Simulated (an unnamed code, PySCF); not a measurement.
Enthalpy of formation at 298 K: 9 cases among organics with oxygen, in kcal/mol, species as SMILES. Set-up: spin-orbit terms left out; non-relativistic; valence correlation only; dispersion terms only where a functional's name holds one; open shells spin-unrestricted; 6-31G* and kin with 6d, 5d where marked. First-principles rows: single points at B3LYP-D3(BJ) geometries (unnamed code), with unscaled harmonic terms from B3LYP/6-31G* (unnamed code) at its own minima, enthalpies of formation by atomisation with measured atoms.

Measured values: Active Thermochemical Tables 1.112 (ions: stationary electron), as tabulated in the package chemicals; CRC Handbook, as tabulated in the package chemicals; G2/97 table in ASE (Curtiss et al.); they hold spin-orbit and core effects, anharmonicity and other conformers. For COC(C)C (enthalpy of formation at 298 K) the tabulated value and CCSD(T)/CBS(cc-pVTZ,cc-pVQZ) (unnamed code) part by 3.2 kcal/mol: another conformer or state, missing terms or a fault of the table's entry are possible.

| species | atoms | measured | error of B3LYP/6-31G* (unnamed code) | error of B3LYP/6-31+G* (unnamed code) | error of MP2/3-21G (unnamed code) | error of B3PW91/6-31G* (5d) (PySCF) | error of PBE/def2-TZVPD (unnamed code) | error of wB97X-V/def2-TZVPD (unnamed code) |
|---|---|---|---|---|---|---|---|---|
| C=O (CH2O) [formaldehyde] | 4 | -26.1 | 2.2 | 4.5 | 63.2 | 2.2 | -11.2 | 1.3 |
| O=C=C | 5 | -11.6 | 3.1 | 8.4 | 73.2 | -1.0 | -24.5 | 0.4 |
| CO (CH4O) [methanol] | 6 | -48.0 | 7.2 | 7.9 | 90.0 | 7.6 | -5.8 | 2.1 |
| CC(=O)O | 8 | -103.4 | 8.8 | 14.9 | 130.9 | 4.6 | -23.1 | 1.2 |
| COC | 9 | -44.0 | 1.8 | 7.1 | 119.8 | 1.2 | -10.2 | 1.2 |
| CCOC [methoxyethane] | 12 | -51.7 | 2.7 | 10.7 | 154.9 | 0.0 | -13.9 | 0.9 |
| CCCO | 12 | -61.0 | 10.2 | 16.1 | 160.8 | 6.1 | -12.3 | 2.5 |
| C(C)(OC)C | 15 | -60.2 | 5.9 | 16.7 | 189.6 | 1.0 | -15.7 | 1.8 |
| CC(C)CO | 15 | -67.8 | 12.8 | 21.5 | 194.4 | 6.4 | -14.7 | 2.8 |

| level | cases | mean signed error | mean absolute error | median absolute error | largest absolute error |
|---|---|---|---|---|---|
| B3LYP/6-31G* (unnamed code) | 9 | 6.08 | 6.08 | 5.90 | 12.8 |
| B3LYP/6-31+G* (unnamed code) | 9 | 11.98 | 11.98 | 10.70 | 21.5 |
| MP2/3-21G (unnamed code) | 9 | 130.76 | 130.76 | 130.90 | 194.4 |
| B3PW91/6-31G* (5d) (PySCF) | 9 | 3.12 | 3.34 | 2.20 | 7.6 |
| PBE/def2-TZVPD (unnamed code) | 9 | -14.60 | 14.60 | 13.90 | 24.5 |
| wB97X-V/def2-TZVPD (unnamed code) | 9 | 1.58 | 1.58 | 1.30 | 2.8 |

B3LYP/6-31G* lies above in 9 of 9 cases and within 2 kcal/mol in 1; mean signed error 6.08 kcal/mol, mean absolute 6.08 kcal/mol (4.62 over the 5 cases of up to 9 atoms, 7.90 over the larger). These figures hold for the species listed.

How the rows were picked: cases drawn at random among the computed members of the class that have a tabulated value. The batch they came from held 18 cases of this property in the class: 16 with a tabulated value, 2 with clean coupled cluster alone, 0 with neither, which enter no statistics. The levels are drawn from those run on every case listed, the commonest habits more often. No case is left out for the size of its miss. Left out are saddle points of the reference geometry, anions that the best level run finds unbound, excited spin states, species near biochemistry, 298 K rows of species without real B3LYP wavenumbers, cases with under five habitual levels, runs that failed or that the program found above a lower state of the same kind, table entries that another table contradicts, and a share of species set aside by lot.
